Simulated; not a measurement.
# BHO (singlet): from Hartree-Fock to the top rungs at distance B1–O2 = 2.257 Å, 6-31G, part 2 of 2

Gaussian basis; 6-31G, core rule «outside noble gas», up to 2 orbitals frozen. Earlier steps stand in the parts before.

### 12 CASSCF and MRCISD+Q, 10 electrons in 9 orbitals

File in.yaml:

```yaml
crystal:
  periodic: [false, false, false]
  atoms:
    - {symbol: B, position_ang: [0.000000, 0.000000, 0.361431]}
    - {symbol: O, position_ang: [0.000000, 0.000000, -1.895569]}
    - {symbol: H, position_ang: [0.000000, 0.000000, 1.534138]}
basis:
  gaussian: {orbitals: 6-31G}
correlation: {method: fic_mrcisd_q, electrons: outside_noble_gas, active_space: {window: {electrons: 10, orbitals: 9}, shells: [{species: B, l: s, shell: 2}, {species: B, l: p, shell: 2}, {species: H, l: s, shell: 1}, {species: O, l: s, shell: 2}, {species: O, l: p, shell: 2}]}}
```

Command:

```console
> dft run in.yaml --threads 1 --pin off --events-out ev --progress --plain --max-ram 2393MiB
```

Log, shortened:

```text
Functional definition: HF
  name "HF"
  cite "Fock, Z. Phys. 61, 126 (1930) doi:10.1007/BF01340294"
  parent pbe
[...]
378 factors; integrals over basis functions are off by at most 9.7e-8 eV
[...]
mean field -2716.06388517 eV, -99.8135067656 hartree, gradient 3.5e-6 eV, S^2 0.000000; 8 other end points of the search recorded, 0 dependent functions left out; unrestricted orbitals would lower it
reference -2716.06388517 eV, -99.8135067656 hartree; 7, 7 occupied and 13, 13 virtual orbitals, 378 factors
state -2720.06196545 eV, -99.9604335061 hartree
contracted CI cycle   1: correlation 0.00000000 eV, 0.0000000000 hartree, residual 1.30e1 eV
contracted CI cycle   2: correlation -1.99097100 eV, -0.0731668347 hartree, residual 2.69e0 eV
contracted CI cycle   3: correlation -2.07679962 eV, -0.0763209785 hartree, residual 9.16e-1 eV
contracted CI cycle   4: correlation -2.08629247 eV, -0.0766698340 hartree, residual 2.61e-1 eV
contracted CI cycle   5: correlation -2.08708617 eV, -0.0766990021 hartree, residual 7.23e-2 eV
contracted CI cycle   6: correlation -2.08715608 eV, -0.0767015710 hartree, residual 1.69e-2 eV
contracted CI cycle   7: correlation -2.08716001 eV, -0.0767017156 hartree, residual 3.73e-3 eV
contracted CI cycle   8: correlation -2.08716021 eV, -0.0767017228 hartree, residual 9.22e-4 eV
state -2720.06196545 eV, -99.9604335061 hartree; corrected -2722.21165474 eV, -100.0394331304 hartree
Total energy: -2722.21165474 eV, -100.0394331304 hartree
Checks for a lower state left out: starts, orbital_swaps
```

It took 7.5 s on 1 thread of Intel Xeon Platinum 8375C at 2.90GHz, shared host; peak memory 0.33 GiB.

From the report: 4,076 determinants; active occupations 2.00, 1.97, 1.79, 1.79, 1.73, 0.27, 0.21, 0.21, 0.02.

### 13 CASSCF and MRCISD+Q(relaxed), 10 electrons in 9 orbitals

File in.yaml:

```yaml
crystal:
  periodic: [false, false, false]
  atoms:
    - {symbol: B, position_ang: [0.000000, 0.000000, 0.361431]}
    - {symbol: O, position_ang: [0.000000, 0.000000, -1.895569]}
    - {symbol: H, position_ang: [0.000000, 0.000000, 1.534138]}
basis:
  gaussian: {orbitals: 6-31G}
correlation: {method: fic_mrcisd_q_relaxed, electrons: outside_noble_gas, active_space: {window: {electrons: 10, orbitals: 9}, shells: [{species: B, l: s, shell: 2}, {species: B, l: p, shell: 2}, {species: H, l: s, shell: 1}, {species: O, l: s, shell: 2}, {species: O, l: p, shell: 2}]}}
```

Launched as before.

Log, shortened:

```text
Functional definition: HF
  name "HF"
  cite "Fock, Z. Phys. 61, 126 (1930) doi:10.1007/BF01340294"
  parent pbe
[...]
378 factors; integrals over basis functions are off by at most 9.7e-8 eV
[...]
mean field -2716.06388517 eV, -99.8135067656 hartree, gradient 3.5e-6 eV, S^2 0.000000; 8 other end points of the search recorded, 0 dependent functions left out; unrestricted orbitals would lower it
reference -2716.06388517 eV, -99.8135067656 hartree; 7, 7 occupied and 13, 13 virtual orbitals, 378 factors
state -2720.06196545 eV, -99.9604335061 hartree
contracted CI cycle   1: correlation 0.00000000 eV, 0.0000000000 hartree, residual 1.30e1 eV
contracted CI cycle   2: correlation -1.99097100 eV, -0.0731668347 hartree, residual 2.94e0 eV
contracted CI cycle   3: correlation -2.08361794 eV, -0.0765715470 hartree, residual 1.45e0 eV
[...]
contracted CI cycle   9: correlation -2.11519007 eV, -0.0777318012 hartree, residual 6.21e-2 eV
contracted CI cycle  10: correlation -2.11525268 eV, -0.0777341024 hartree, residual 3.82e-2 eV
contracted CI cycle  11: correlation -2.11527718 eV, -0.0777350025 hartree, residual 2.79e-2 eV
contracted CI cycle  12: correlation -2.11529010 eV, -0.0777354774 hartree, residual 1.79e-2 eV
contracted CI cycle  13: correlation -2.11529574 eV, -0.0777356848 hartree, residual 1.10e-2 eV
contracted CI cycle  14: correlation -2.11529726 eV, -0.0777357405 hartree, residual 6.43e-3 eV
contracted CI cycle  15: correlation -2.11529785 eV, -0.0777357620 hartree, residual 4.66e-3 eV
contracted CI cycle  16: correlation -2.11529808 eV, -0.0777357707 hartree, residual 2.83e-3 eV
contracted CI cycle  17: correlation -2.11529821 eV, -0.0777357753 hartree, residual 1.47e-3 eV
state -2720.06196545 eV, -99.9604335061 hartree; corrected -2722.24285645 eV, -100.0405797720 hartree
Total energy: -2722.24285645 eV, -100.0405797720 hartree
Checks for a lower state left out: starts, orbital_swaps
```

Wall time 9 s (1 thread of Intel Xeon Platinum 8375C at 2.90GHz, shared host); peak memory 0.33 GiB.

From the report: 4,076 determinants; active occupations 2.00, 1.97, 1.79, 1.79, 1.73, 0.27, 0.21, 0.21, 0.02.

### 14 CASSCF and NEVPT2, 10 electrons in 9 orbitals

File in.yaml:

```yaml
crystal:
  periodic: [false, false, false]
  atoms:
    - {symbol: B, position_ang: [0.000000, 0.000000, 0.361431]}
    - {symbol: O, position_ang: [0.000000, 0.000000, -1.895569]}
    - {symbol: H, position_ang: [0.000000, 0.000000, 1.534138]}
basis:
  gaussian: {orbitals: 6-31G}
correlation: {method: sc_nevpt2, electrons: outside_noble_gas, active_space: {window: {electrons: 10, orbitals: 9}, shells: [{species: B, l: s, shell: 2}, {species: B, l: p, shell: 2}, {species: H, l: s, shell: 1}, {species: O, l: s, shell: 2}, {species: O, l: p, shell: 2}]}}
```

The command is unchanged.

Log, shortened:

```text
Functional definition: HF
  name "HF"
  cite "Fock, Z. Phys. 61, 126 (1930) doi:10.1007/BF01340294"
  parent pbe
[...]
378 factors; integrals over basis functions are off by at most 9.7e-8 eV
[...]
mean field -2716.06388517 eV, -99.8135067656 hartree, gradient 3.5e-6 eV, S^2 0.000000; 8 other end points of the search recorded, 0 dependent functions left out; unrestricted orbitals would lower it
reference -2716.06388517 eV, -99.8135067656 hartree; 7, 7 occupied and 13, 13 virtual orbitals, 378 factors
state -2720.06196545 eV, -99.9604335061 hartree
state -2720.06196545 eV, -99.9604335061 hartree; corrected -2721.69861167 eV, -100.0205791452 hartree
Total energy: -2721.69861167 eV, -100.0205791452 hartree
Checks for a lower state left out: starts, orbital_swaps
```

Wall time 4.7 s (1 thread of Intel Xeon Platinum 8375C at 2.90GHz, shared host).

From the report: 4,076 determinants; active occupations 2.00, 1.97, 1.79, 1.79, 1.73, 0.27, 0.21, 0.21, 0.02.

### 15 Full CI

File in.yaml:

```yaml
crystal:
  periodic: [false, false, false]
  atoms:
    - {symbol: B, position_ang: [0.000000, 0.000000, 0.361431]}
    - {symbol: O, position_ang: [0.000000, 0.000000, -1.895569]}
    - {symbol: H, position_ang: [0.000000, 0.000000, 1.534138]}
basis:
  gaussian: {orbitals: 6-31G}
correlation: {method: fci, electrons: outside_noble_gas}
```

Same command.

Log, shortened:

```text
Functional definition: HF
  name "HF"
  cite "Fock, Z. Phys. 61, 126 (1930) doi:10.1007/BF01340294"
  parent pbe
[...]
378 factors; integrals over basis functions are off by at most 9.7e-8 eV
[...]
mean field -2716.06388517 eV, -99.8135067656 hartree, gradient 3.5e-6 eV, S^2 0.000000; 8 other end points of the search recorded, 0 dependent functions left out; unrestricted orbitals would lower it
determinant -2716.06388517 eV, -99.8135067656 hartree, with singles and doubles -2721.23019802 eV, -100.0033652611 hartree
determinant -2713.01787126 eV, -99.7015678192 hartree, with singles and doubles -2717.16721201 eV, -99.8540532792 hartree
unrestricted determinant -2717.21063886 eV, -99.8556491866 hartree, S^2 1.3349
2 core orbitals not correlated: weight in the atoms' cores, before any rotation towards them, 1.000 or more for the frozen orbitals, at most 0.000 for the correlated occupied ones
reference -2716.06388517 eV, -99.8135067656 hartree; 5, 5 occupied and 13, 13 virtual orbitals, 378 factors
state -2722.25080378 eV, -100.0408718309 hartree
Total energy: -2722.25080378 eV, -100.0408718309 hartree
```

It took 3.2 min on 1 thread of Intel Xeon Platinum 8375C at 2.90GHz, shared host; peak memory 1.2 GiB.

From the report: 18,367,552 determinants, symmetry A1.

### 16 How many determinants matter

Natural occupations of the FCI state about the gap (report; correlated orbitals 1 to 10): 1.987, 1.963, 1.770, 1.770, 1.731, 0.265, 0.223, 0.223, 0.019, 0.011. The count of effectively unpaired electrons, Σ n²(2 − n)², is 1.08; a single determinant of this spin has 0.

### 17 Misses and costs

The yardstick is full CI for this spin, exact in this basis with these frozen cores. Rows without a time come out of other runs: HF, MP2 and CCSD of CCSD(T), CCSDT of CCSDT(Q), CASSCF and MRCISD of the multireference runs.

Differences are taken before rounding.

| method | energy from the lowest RHF (kJ/mol) | from FCI (kJ/mol) | time |
| --- | --- | --- | --- |
| RHF | 0.0 | +597.0 |  |
| UHF | -202.3 | +394.6 |  |
| RMP2 | -349.7 | +247.2 |  |
| UMP2 | -418.7 | +178.3 |  |
| CISD | -448.6 | +148.3 | 0.84 s |
| RCCSD | -552.0 | +44.9 |  |
| UCCSD | -534.6 | +62.4 |  |
| RCCSD(T) | -622.4 | -25.5 | 1.2 s |
| UCCSD(T) | -562.5 | +34.4 | 8.5 s |
| BCCD(T) | -569.2 | +27.8 | 1.1 s |
| RCCSDT | -608.0 | -11.1 |  |
| UCCSDT | -582.7 | +14.3 |  |
| RCCSDT(Q) | -805.2 | -208.3 | 2.8 s |
| UCCSDT(Q) | -603.7 | -6.7 | 20 s |
| RCCSDTQ | -603.1 | -6.1 | 34 s |
| CASSCF pair | -66.5 | +530.5 |  |
| NEVPT2 pair | -401.0 | +196.0 | 0.69 s |
| MRCISD pair | -472.3 | +124.6 |  |
| MRCISD+Q pair | -572.9 | +24.1 | 1.4 s |
| CASSCF valence | -385.8 | +211.2 |  |
| NEVPT2 valence | -543.7 | +53.3 | 4.7 s |
| MRCISD valence | -587.1 | +9.8 |  |
| MRCISD+Q valence | -593.2 | +3.8 | 7.5 s |
| MRCISD+Q(relaxed) valence | -596.2 | +0.8 | 9 s |
| FCI | -597.0 | 0 | 3.2 min |

Among the levels timed on like hardware and quicker than the yardstick, those that no quicker one beats, quickest first: NEVPT2 pair (0.69 s, +196.0 kJ/mol); CISD (0.84 s, +148.3 kJ/mol); BCCD(T) (1.1 s, +27.8 kJ/mol); RCCSD(T) (1.2 s, -25.5 kJ/mol); MRCISD+Q pair (1.4 s, +24.1 kJ/mol); MRCISD+Q valence (7.5 s, +3.8 kJ/mol); MRCISD+Q(relaxed) valence (9 s, +0.8 kJ/mol).


### 18 Summary of results

This closing draws on all 2 parts.

| quantity | value |
| --- | --- |
| FCI below the RHF energy | -6.1870 eV |
| RMP2 from FCI | +247.2 kJ/mol |
| UMP2 from FCI | +178.3 kJ/mol |
| RCCSD from FCI | +44.9 kJ/mol |
| RCCSD(T) from FCI | -25.5 kJ/mol |
| UCCSD(T) from FCI | +34.4 kJ/mol |
| RCCSDT(Q) from FCI | -208.3 kJ/mol |
| UCCSDT(Q) from FCI | -6.7 kJ/mol |
| NEVPT2 pair from FCI | +196.0 kJ/mol |
| MRCISD+Q pair from FCI | +24.1 kJ/mol |
| NEVPT2 valence from FCI | +53.3 kJ/mol |
| levels within 1 kcal/mol (43 meV) | MRCISD+Q valence, MRCISD+Q(relaxed) valence |
| T1 diagnostic | 0.201 |
| effectively unpaired electrons | 1.08 |

In words: RCCSD(T) misses by -25.5 kJ/mol, 4.3 % of the correlation energy. CCSD(T) misses by -25.5 kJ/mol on the restricted determinant and by +34.4 kJ/mol on the unrestricted one; the two need not hold the same state or core. RCCSD(T), RCCSDT, RCCSDT(Q), UCCSDT(Q), RCCSDTQ fall below full CI: unrestricted runs freeze a spin-polarised core, another one than full CI's, and coupled cluster isn't variational. With 1.1 effectively unpaired electrons against 0 the state is strongly multireference. Of the multireference levels listed MRCISD+Q(relaxed) valence comes nearest in total energy (+0.8 kJ/mol), which doesn't show that its space is the better one. These misses are within one basis, not against nature.

For cost: MRCISD+Q(relaxed) valence gets within 0.8 kJ/mol in 9 s, where FCI took 3.2 min; the quickest level in the cost chart, NEVPT2 pair, takes 0.69 s and misses by 196.0 kJ/mol.
